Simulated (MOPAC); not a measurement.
Input for MOPAC: AM1 on C2H4 (SMILES C=C).

```
AM1 1SCF PRECISE CHARGE=0 THREADS=1
C2H4

C     -0.59402337 1     0.36381019 1     3.45879245 1
C      0.56243093 1    -0.25604917 1     3.65971911 1
H     -1.53441648 1    -0.17386344 1     3.45266854 1
H     -0.64557846 1     1.43363256 1     3.29656835 1
H      1.50245572 1     0.28222281 1     3.66964498 1
H      0.61365976 1    -1.32524551 1     3.82593073 1
```

The log:

```
*******************************************************************************
 **                                                                           **
 **                              MOPAC v23.2.5                                **
 **                                                                           **
 *******************************************************************************
 ** MOPAC's Digital Object Identifier: https://doi.org/10.5281/zenodo.6511958 **
 **                                                                           **
 ** Please cite the open-source release paper for use of this MOPAC version:  **
 ** J. E. Moussa and J. J. P. Stewart (2026)                                  **
 ** MOPAC: An open-source semiempirical molecular orbital program             **
 ** J. Open Source Softw., 11(119), 8025, https://doi.org/10.21105/joss.08025 **
 *******************************************************************************

                              AM1 CALCULATION RESULTS

 *******************************************************************************
 *  AM1        - The AM1 Hamiltonian to be used
 *
 *
 *
 *                 CHARGE ON SYSTEM = 0
 *
 *
 *
 *  PRECISE    - TIGHTER CRITERIA TO BE USED
 *  1SCF       - DO 1 SCF AND THEN STOP
 *  THREADS=1  - MULTI-THREADING NOT USED
 *  T=         - A TIME OF 172800.0 SECONDS REQUESTED
 *  DUMP=N     - RESTART FILE WRITTEN EVERY 7200.0 SECONDS REQUESTED
 *******************************************************************************
AM1 1SCF PRECISE CHARGE=0 THREADS=1
 C2H4

   ATOM   CHEMICAL          X               Y               Z
  NUMBER   SYMBOL      (ANGSTROMS)     (ANGSTROMS)     (ANGSTROMS)

     1       C         -0.59402337  *   0.36381019  *   3.45879245  *
     2       C          0.56243093  *  -0.25604917  *   3.65971911  *
     3       H         -1.53441648  *  -0.17386344  *   3.45266854  *
     4       H         -0.64557846  *   1.43363256  *   3.29656835  *
     5       H          1.50245572  *   0.28222281  *   3.66964498  *
     6       H          0.61365976  *  -1.32524551  *   3.82593073  *



          CARTESIAN COORDINATES

    NO.       ATOM           X           Y           Z

     1         C         -0.5940      0.3638      3.4588
     2         C          0.5624     -0.2560      3.6597
     3         H         -1.5344     -0.1739      3.4527
     4         H         -0.6456      1.4336      3.2966
     5         H          1.5025      0.2822      3.6696
     6         H          0.6137     -1.3252      3.8259

  H: (AM1): M.J.S. DEWAR ET AL, J. AM. CHEM. SOC. 107 3902-3909 (1985)
  C: (AM1): M.J.S. DEWAR ET AL, J. AM. CHEM. SOC. 107 3902-3909 (1985)

           Empirical Formula: C2 H4  =     6 atoms



      MOLECULAR POINT GROUP   :   D2h


      RHF CALCULATION, NO. OF DOUBLY OCCUPIED LEVELS = 6


 -------------------------------------------------------------------------------
 AM1 1SCF PRECISE CHARGE=0 THREADS=1
 C2H4



     1SCF WAS SPECIFIED, SO BFGS WAS NOT USED
     SCF FIELD WAS ACHIEVED


                              AM1 CALCULATION
                                                       MOPAC v23.2.5 Linux




          FINAL HEAT OF FORMATION =         16.93766 KCAL/MOL =      70.86717 KJ/MOL


          COSMO AREA              =         71.31 SQUARE ANGSTROMS
          COSMO VOLUME            =         53.36 CUBIC ANGSTROMS

          IONIZATION POTENTIAL    =         10.562839 EV
          HOMO LUMO ENERGIES (EV) =        -10.563  1.408
          NO. OF FILLED LEVELS    =          6
          MOLECULAR WEIGHT        =         28.0536         POINT GROUP:  D2h

          MOLECULAR DIMENSIONS (Angstroms)

            Atom       Atom       Distance
            H     5    H     3     3.07859
            H     6    H     4     2.95281
            H     4    C     1     0.00204


          SCF CALCULATIONS        =          1





   ATOM   CHEMICAL          X               Y               Z
  NUMBER   SYMBOL      (ANGSTROMS)     (ANGSTROMS)     (ANGSTROMS)

     1       C         -0.59402337  *   0.36381019  *   3.45879245  *
     2       C          0.56243093  *  -0.25604917  *   3.65971911  *
     3       H         -1.53441648  *  -0.17386344  *   3.45266854  *
     4       H         -0.64557846  *   1.43363256  *   3.29656835  *
     5       H          1.50245572  *   0.28222281  *   3.66964498  *
     6       H          0.61365976  *  -1.32524551  *   3.82593073  *

                             CARTESIAN COORDINATES

   1    C       -0.594023370     0.363810190     3.458792450
   2    C        0.562430930    -0.256049170     3.659719110
   3    H       -1.534416480    -0.173863440     3.452668540
   4    H       -0.645578460     1.433632560     3.296568350
   5    H        1.502455720     0.282222810     3.669644980
   6    H        0.613659760    -1.325245510     3.825930730


           Empirical Formula: C2 H4  =     6 atoms



      MOLECULAR POINT GROUP   :   D2h


                  EIGENVALUES
 -33.34791 -21.98509 -15.96986 -14.26282 -11.96243 -10.56284   1.40832   4.13329
   4.48426   5.13207   5.63562   5.74629


              NET ATOMIC CHARGES AND DIPOLE CONTRIBUTIONS

  ATOM NO.   TYPE          CHARGE      No. of ELECS.   s-Pop       p-Pop
    1          C          -0.217459        4.2175     1.24143     2.97603
    2          C          -0.217460        4.2175     1.24143     2.97603
    3          H           0.108736        0.8913     0.89126
    4          H           0.108725        0.8913     0.89127
    5          H           0.108732        0.8913     0.89127
    6          H           0.108726        0.8913     0.89127
 DIPOLE           X         Y         Z       TOTAL
 POINT-CHG.    -0.000     0.001     0.004     0.004
 HYBRID        -0.000     0.000     0.001     0.002
 SUM           -0.001     0.001     0.006     0.006


          ATOMIC ORBITAL ELECTRON POPULATIONS

     Atom    s        px        py        pz
    1  C   1.24143   0.97285   1.00392   0.99927
    2  C   1.24143   0.97293   1.00400   0.99910
    3  H   0.89126
    4  H   0.89127
    5  H   0.89127
    6  H   0.89127

 **********************
 *                    *
 * JOB ENDED NORMALLY *
 *                    *
 **********************




 == MOPAC DONE ==
```

The run finished.

Cost: roughly 0.04 core-seconds.
